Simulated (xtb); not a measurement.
xtb input (GFN1-xTB):

```bash
xtb mol.xyz --gfn 1 --opt tight --chrg 0 --uhf 0
```
mol.xyz:
```
8

C     -0.02656740    -0.39643901     0.74037214
N     -0.04025319     0.87186173     0.00009760
C     -0.04739019    -0.39723479    -0.73890413
H      0.88684478     1.28341918    -0.01317394
H     -0.93332050    -0.60983971     1.29271705
H     -0.96932769    -0.61121579    -1.26527787
H      0.88822522    -0.70100522     1.23593203
H      0.85309603    -0.70234775    -1.25968851
```

Output:

```
           -------------------------------------------------
          |                Calculation Setup                |
           -------------------------------------------------

           -------------------------------------------------
          |                 G F N 1 - x T B                 |
           -------------------------------------------------

        Reference                      10.1021/acs.jctc.7b00118
      * Hamiltonian:
        H0-scaling (s, p, d)           1.850000    2.250000    2.000000
        zeta-weighting                 0.000000
      * Dispersion:
        s8                             2.400000
        a1                             0.630000
        a2                             5.000000
        s9                             0.000000
      * Repulsion:
        kExp                           1.500000
        rExp                           1.000000
      * Coulomb:
        alpha                          2.000000
        third order                    atomic
        anisotropic                    false
      * Halogen bond correction:
        rad-scale                      1.300000
        damping                        0.440000

          ...................................................
          :                      SETUP                      :
          :.................................................:
          :  # basis functions                  22          :
          :  # atomic orbitals                  22          :
          :  # shells                           16          :
          :  # electrons                        18          :
          :  # halogen bonds                     0          :
          :  max. iterations                   250          :
          :  Hamiltonian                  GFN1-xTB          :
          :  restarted?                      false          :
          :  GBSA solvation                  false          :
          :  PC potential                    false          :
          :  electronic temp.          300.0000000     K    :
          :  accuracy                    1.0000000          :
          :  -> integral cutoff          0.2500000E+02      :
          :  -> integral neglect         0.1000000E-07      :
          :  -> SCF convergence          0.1000000E-05 Eh   :
          :  -> wf. convergence          0.2000000E-04 e    :
          :  Broyden damping             0.4000000          :
          :  net charge                          0          :
          :  unpaired electrons                  0          :
          ...................................................

 iter      E             dE          RMSdq      gap      omega  full diag
   1    -10.1950227 -0.101950E+02  0.761E+00    7.51       0.0  T
   2    -10.2051864 -0.101637E-01  0.459E+00    7.91       1.0  T
   3    -10.2055086 -0.322203E-03  0.425E-01    8.14       1.0  T
   4    -10.2059881 -0.479554E-03  0.251E-02    8.13       1.4  T
   5    -10.2059921 -0.399345E-05  0.798E-03    8.12       4.4  T
   6    -10.2059923 -0.220866E-06  0.130E-03    8.12      27.3  T
   7    -10.2059923 -0.961133E-08  0.117E-04    8.12     301.3  T
[...]
           -------------------------------------------------
          |                Property Printout                |
           -------------------------------------------------

    * Orbital Energies and Occupations

         #    Occupation            Energy/Eh            Energy/eV
      -------------------------------------------------------------
         1        2.0000           -0.7539314             -20.5155
         2        2.0000           -0.6310839             -17.1727
         3        2.0000           -0.6125893             -16.6694
         4        2.0000           -0.5786343             -15.7454
         5        2.0000           -0.5423641             -14.7585
         6        2.0000           -0.4966742             -13.5152
         7        2.0000           -0.4746516             -12.9159
         8        2.0000           -0.4710003             -12.8166
         9        2.0000           -0.4145054             -11.2793 (HOMO)
        10                         -0.1176335              -3.2010 (LUMO)
        11                         -0.1061187              -2.8876
        12                         -0.1047084              -2.8493
        13                         -0.0980687              -2.6686
        14                         -0.0592999              -1.6136
        15                         -0.0514040              -1.3988
        16                          0.1486409               4.0447
        17                          0.2337409               6.3604
        18                          0.2444365               6.6515
        19                          0.3346304               9.1058
        20                          0.3478867               9.4665
       ...                                ...                  ...
        22                          0.4170297              11.3480
      -------------------------------------------------------------
                  HL-Gap            0.2968718 Eh            8.0783 eV
             Fermi-level           -0.2660695 Eh           -7.2401 eV

  Mulliken/CM5 charges         n(s)   n(p)   n(d)
     1C     0.06179  0.01214   0.986  2.952  0.000
     2N    -0.40245 -0.73948   1.523  3.879  0.000
     3C     0.06179  0.01214   0.986  2.952  0.000
     4H     0.19187  0.37989   0.808  0.000  0.000
     5H     0.02536  0.08794   0.975  0.000  0.000
     6H     0.02536  0.08794   0.975  0.000  0.000
     7H     0.01814  0.07971   0.982  0.000  0.000
     8H     0.01814  0.07971   0.982  0.000  0.000

Wiberg/Mayer (AO) data.
largest (>0.10) Wiberg bond orders for each atom

 ---------------------------------------------------------------------------
     #   Z sym  total        # sym  WBO       # sym  WBO       # sym  WBO
 ---------------------------------------------------------------------------
     1   6 C    3.935 --     5 H    0.983     3 C    0.983     7 H    0.981
                             2 N    0.980
     2   7 N    2.966 --     3 C    0.980     1 C    0.980     4 H    0.963
     3   6 C    3.935 --     6 H    0.983     1 C    0.983     8 H    0.981
                             2 N    0.980
     4   1 H    0.983 --     2 N    0.963
     5   1 H    1.017 --     1 C    0.983
     6   1 H    1.017 --     3 C    0.983
     7   1 H    1.006 --     1 C    0.981
     8   1 H    1.006 --     3 C    0.981
 ---------------------------------------------------------------------------

Topologies differ in total number of bonds
Writing topology from bond orders to xtbtopo.mol

 dipole moment from electron density (au)
     X       Y       Z
   0.7046  -0.4763  -0.0097  total (Debye):    2.162

           -------------------------------------------------
          |                Geometry Summary                 |
           -------------------------------------------------

      molecular mass/u    :       43.0678788
   center of mass at/Å    :       -0.0161003       0.0215670       0.0002150
  moments of inertia/u·Å² :        0.2127847E+02   0.2365614E+02   0.3665076E+02
rotational constants/cm⁻¹ :        0.7922389E+00   0.7126113E+00   0.4599531E+00

 * 8 selected distances

     #   Z          #   Z                                           value/Å
     1   6 C        2   7 N                                       1.4459910
     1   6 C        3   6 C                                       1.4727942 (max)
     2   7 N        3   6 C                                       1.4459910
     2   7 N        4   1 H                                       1.0205805 (min)
     1   6 C        5   1 H                                       1.0839994
     3   6 C        6   1 H                                       1.0839994
     1   6 C        7   1 H                                       1.0861371
     3   6 C        8   1 H                                       1.0861371

 * 4 distinct bonds (by element types)

   Z      Z             #   av. dist./Å        max./Å        min./Å
   1 H    6 C           4     1.0850682     1.0861371     1.0839994
   6 C    6 C           1     1.4727942     1.4727942     1.4727942
   1 H    7 N           1     1.0205805     1.0205805     1.0205805
   6 C    7 N           2     1.4459910     1.4459910     1.4459910

optimized geometry written to: xtbopt.xyz

           -------------------------------------------------
          | TOTAL ENERGY              -10.085335470700 Eh   |
          | GRADIENT NORM               0.000139526664 Eh/α |
          | HOMO-LUMO GAP               8.078293564600 eV   |
           -------------------------------------------------

------------------------------------------------------------------------
Note: The following floating-point exceptions are signalling: IEEE_DENORMAL
normal termination of xtb
------------------------------------------------------------------------
 total:
 SCF:
 ANC optimizer:
```
